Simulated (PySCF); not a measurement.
PySCF input (TPSSh/def2-TZVPD):

```python
from pyscf import gto, scf, dft

mol = gto.M(
    atom='''
    O    -0.00000000   -0.00000000   -0.67368277
    O     0.00000000    0.00000000    0.67368277
    ''',
    basis='def2-tzvpd',
    charge=-1,
    spin=1,
    symmetry='D2h',
    verbose=4,
)

mf = dft.UKS(mol, xc='tpssh').density_fit(auxbasis='def2-universal-jkfit')
mf.grids.level = 3
mf.conv_tol = 1e-9
mf.max_cycle = 100
mf.max_memory = 1500
mf.kernel()
if not mf.converged:
    mf = mf.newton()
    mf.kernel(mf.make_rdm1())
mf.analyze()
```

Output:

```
PySCF version 2.14.0

[INPUT] verbose = 4
[INPUT] num. atoms = 2
[INPUT] num. electrons = 17
[INPUT] charge = -1
[INPUT] spin (= nelec alpha-beta = 2S) = 1
[INPUT] symmetry D2h subgroup None
[INPUT] Mole.unit = angstrom
[INPUT] Symbol           X                Y                Z      unit          X                Y                Z       unit  Magmom
[INPUT]  1 O      0.000000000000   0.000000000000  -0.673682770000 AA    0.000000000000   0.000000000000  -1.273075930138 Bohr   0.0
[INPUT]  2 O      0.000000000000   0.000000000000   0.673682770000 AA    0.000000000000   0.000000000000   1.273075930138 Bohr   0.0

nuclear repulsion = 25.1359712664761
point group symmetry = Dooh, use subgroup D2h
symmetry origin: [0. 0. 0.]
symmetry axis x: [1. 0. 0.]
symmetry axis y: [0. 1. 0.]
symmetry axis z: [0. 0. 1.]
num. orbitals of irrep Ag = 18
num. orbitals of irrep B1g = 4
num. orbitals of irrep B2g = 9
num. orbitals of irrep B3g = 9
num. orbitals of irrep Au = 4
num. orbitals of irrep B1u = 18
num. orbitals of irrep B2u = 9
num. orbitals of irrep B3u = 9
number of shells = 28
number of NR pGTOs = 110
number of NR cGTOs = 80
basis = def2-tzvpd
ecp = {}

******** <class 'pyscf.df.df_jk.DFSymAdaptedUKS'> ********
method = DFSymAdaptedUKS
initial guess = minao
damping factor = 0
level_shift factor = 0
DIIS = <class 'pyscf.scf.diis.CDIIS'>
diis_start_cycle = 1
diis_space = 8
diis_damp = 0
SCF conv_tol = 1e-09
SCF conv_tol_grad = None
SCF max_cycles = 100
direct_scf = False
number electrons alpha = 9  beta = 8
XC library pyscf.dft.libxc version 7.1.2
    S. Lehtola, C. Steigemann, M. J. T. Oliveira, and M. A. L. Marques,  SoftwareX 7, 1–5 (2018)
XC functionals = tpssh
    V. N. Staroverov, G. E. Scuseria, J. Tao, and J. P. Perdew,  J. Chem. Phys. 119, 12129 (2003)
radial grids:
    Treutler-Ahlrichs [JCP 102, 346 (1995); DOI:10.1063/1.469408] (M4) radial grids

becke partition: Becke, JCP 88, 2547 (1988); DOI:10.1063/1.454033
pruning grids: <function nwchem_prune>
grids dens level: 3
symmetrized grids: D2h
atomic radii adjust function: <function treutler_atomic_radii_adjust>
small_rho_cutoff = 0
[...]
beta  HOMO (B2g) = 0.100581238478135  LUMO (B3g) = 0.171065042698505
  HOMO = 0.100581238478  LUMO = 0.171065042699  gap/eV = 1.91796
Extra cycle  E= -150.40366828885  delta_E= 7.9e-12  |g|= 6.29e-06  |ddm|= 1.58e-05
converged SCF energy = -150.40366828885  <S^2> = 0.75641103  2S+1 = 2.0064008
**** SCF Summaries ****
Total Energy =                        -150.403668288849985
Nuclear Repulsion Energy =              25.135971266476062
One-electron Energy =                 -262.327009945814666
Two-electron Energy =                   86.787370390488618
Two-electron Coulomb Energy =          104.055653845456163
DFT Exchange-Correlation Energy =      -17.268283454967541
HOMO-LUMO gap [eV] =                     1.917962004798575
Wave-function symmetry = B3g
alpha occupancy for each irrep:     Ag  B1g  B2g  B3g   Au  B1u  B2u  B3u
                                     3    0    1    1    0    2    1    1
beta  occupancy for each irrep:     Ag  B1g  B2g  B3g   Au  B1u  B2u  B3u
                                     3    0    1    0    0    2    1    1
**** MO energy ****
alpha MO #1 (Ag #1), energy= -18.8110786363836 occ= 1
alpha MO #2 (B1u #1), energy= -18.8110503697313 occ= 1
alpha MO #3 (Ag #2), energy= -0.792798526542015 occ= 1
alpha MO #4 (B1u #2), energy= -0.469556158766679 occ= 1
alpha MO #5 (Ag #3), energy= -0.138379588537305 occ= 1
alpha MO #6 (B2u #1), energy= -0.135834255512777 occ= 1
alpha MO #7 (B3u #1), energy= -0.0953780194780644 occ= 1
alpha MO #8 (B3g #1), energy= 0.0454201034434666 occ= 1
alpha MO #9 (B2g #1), energy= 0.0891385317651903 occ= 1
alpha MO #10 (B1u #3), energy= 0.189679082833706 occ= 0
alpha MO #11 (Ag #4), energy= 0.239025742729211 occ= 0
alpha MO #12 (B2u #2), energy= 0.251624747984859 occ= 0
alpha MO #13 (B3u #2), energy= 0.254806364412443 occ= 0
alpha MO #14 (B3g #2), energy= 0.276275745681571 occ= 0
alpha MO #15 (B2g #2), energy= 0.277418422133011 occ= 0
alpha MO #16 (Ag #5), energy= 0.304349443003332 occ= 0
alpha MO #17 (B1u #4), energy= 0.367952386305497 occ= 0
alpha MO #18 (B1u #5), energy= 0.476985252358631 occ= 0
alpha MO #19 (Ag #6), energy= 0.563948721647499 occ= 0
alpha MO #20 (B1g #1), energy= 0.563999903847695 occ= 0
alpha MO #21 (Ag #7), energy= 0.651010254443015 occ= 0
alpha MO #22 (B1u #6), energy= 0.656763116739491 occ= 0
alpha MO #23 (B3g #3), energy= 0.68786585420662 occ= 0
alpha MO #24 (B2u #3), energy= 0.693411686342651 occ= 0
alpha MO #25 (B2g #3), energy= 0.693565641660727 occ= 0
alpha MO #26 (B3u #3), energy= 0.698524073260872 occ= 0
alpha MO #27 (Au #1), energy= 0.708330452611512 occ= 0
alpha MO #28 (B1u #7), energy= 0.708407372153367 occ= 0
alpha MO #29 (B2u #4), energy= 0.803411839081357 occ= 0
alpha MO #30 (B3u #4), energy= 0.823093229097331 occ= 0
alpha MO #31 (Ag #8), energy= 0.876000546797862 occ= 0
alpha MO #32 (B1u #8), energy= 1.02143710469654 occ= 0
alpha MO #33 (B3g #4), energy= 1.10740647738843 occ= 0
alpha MO #34 (B2g #4), energy= 1.12108339219362 occ= 0
alpha MO #35 (Ag #9), energy= 1.1591842569364 occ= 0
alpha MO #36 (B1u #9), energy= 1.44580704078852 occ= 0
alpha MO #37 (B2u #5), energy= 1.74193964282869 occ= 0
alpha MO #38 (B3u #5), energy= 1.76552626597676 occ= 0
alpha MO #39 (Ag #10), energy= 1.83979772350869 occ= 0
alpha MO #40 (B1g #2), energy= 1.84011315041998 occ= 0
alpha MO #41 (Au #2), energy= 2.08008609429539 occ= 0
alpha MO #42 (B1u #10), energy= 2.08020670279262 occ= 0
alpha MO #43 (Ag #11), energy= 2.16631996145393 occ= 0
alpha MO #44 (B3g #5), energy= 2.3657769786257 occ= 0
alpha MO #45 (B2g #5), energy= 2.39236472927373 occ= 0
alpha MO #46 (B1u #11), energy= 2.67238086940443 occ= 0
alpha MO #47 (B2u #6), energy= 2.83544107563562 occ= 0
alpha MO #48 (B3u #6), energy= 2.86858062331278 occ= 0
alpha MO #49 (Ag #12), energy= 3.11570065661003 occ= 0
alpha MO #50 (Ag #13), energy= 3.24186480154489 occ= 0
alpha MO #51 (B3g #6), energy= 3.24291523095422 occ= 0
alpha MO #52 (B2g #6), energy= 3.27688297504603 occ= 0
alpha MO #53 (B1u #12), energy= 3.48481671304335 occ= 0
alpha MO #54 (B1u #13), energy= 4.48952974701924 occ= 0
alpha MO #55 (B2u #7), energy= 5.01570641367452 occ= 0
alpha MO #56 (B3u #7), energy= 5.0426673333063 occ= 0
alpha MO #57 (Ag #14), energy= 5.08127267696907 occ= 0
alpha MO #58 (B1g #3), energy= 5.08267825750483 occ= 0
alpha MO #59 (Ag #15), energy= 5.23813916998163 occ= 0
alpha MO #60 (B2u #8), energy= 5.38219162750778 occ= 0
alpha MO #61 (B3u #8), energy= 5.38221146734424 occ= 0
alpha MO #62 (B2g #7), energy= 5.50365759782894 occ= 0
alpha MO #63 (B3g #7), energy= 5.50366006212382 occ= 0
alpha MO #64 (Au #3), energy= 5.84006667872164 occ= 0
alpha MO #65 (B1u #14), energy= 5.84017128679532 occ= 0
alpha MO #66 (B3g #8), energy= 6.37958994157327 occ= 0
alpha MO #67 (B2g #8), energy= 6.41219393177897 occ= 0
alpha MO #68 (Ag #16), energy= 6.57672218588931 occ= 0
alpha MO #69 (B1g #4), energy= 6.57674219746016 occ= 0
alpha MO #70 (B1u #15), energy= 6.7181291853007 occ= 0
alpha MO #71 (Au #4), energy= 6.72199609415142 occ= 0
alpha MO #72 (B2u #9), energy= 6.72396436957843 occ= 0
alpha MO #73 (B3u #9), energy= 6.75901562939026 occ= 0
alpha MO #74 (B1u #16), energy= 6.81579413138976 occ= 0
alpha MO #75 (B3g #9), energy= 7.32444099078683 occ= 0
alpha MO #76 (B2g #9), energy= 7.35555411331738 occ= 0
alpha MO #77 (Ag #17), energy= 7.5070194446904 occ= 0
alpha MO #78 (B1u #17), energy= 8.68889605294181 occ= 0
alpha MO #79 (Ag #18), energy= 43.6235636267772 occ= 0
alpha MO #80 (B1u #18), energy= 44.4252725921136 occ= 0
beta  MO #1 (Ag #1), energy= -18.7960104741906 occ= 1
beta  MO #2 (B1u #1), energy= -18.7959562763089 occ= 1
beta  MO #3 (Ag #2), energy= -0.763698484406589 occ= 1
beta  MO #4 (B1u #2), energy= -0.427987743746968 occ= 1
beta  MO #5 (Ag #3), energy= -0.123317927511621 occ= 1
beta  MO #6 (B3u #1), energy= -0.0861409640066335 occ= 1
beta  MO #7 (B2u #1), energy= -0.0549262167697402 occ= 1
beta  MO #8 (B2g #1), energy= 0.100581238478135 occ= 1
beta  MO #9 (B3g #1), energy= 0.171065042698505 occ= 0
beta  MO #10 (B1u #3), energy= 0.191858134494204 occ= 0
beta  MO #11 (Ag #4), energy= 0.241641987206577 occ= 0
beta  MO #12 (B3u #2), energy= 0.255285759561279 occ= 0
beta  MO #13 (B2u #2), energy= 0.257490407123508 occ= 0
beta  MO #14 (B2g #2), energy= 0.278312502730126 occ= 0
beta  MO #15 (B3g #2), energy= 0.287088505519592 occ= 0
beta  MO #16 (Ag #5), energy= 0.305926847031152 occ= 0
beta  MO #17 (B1u #4), energy= 0.380701605322621 occ= 0
beta  MO #18 (B1u #5), energy= 0.487241362882607 occ= 0
beta  MO #19 (B1g #1), energy= 0.568399023166147 occ= 0
beta  MO #20 (Ag #6), energy= 0.56849198859679 occ= 0
beta  MO #21 (Ag #7), energy= 0.652679215280791 occ= 0
beta  MO #22 (B1u #6), energy= 0.661402656758533 occ= 0
[...]
```
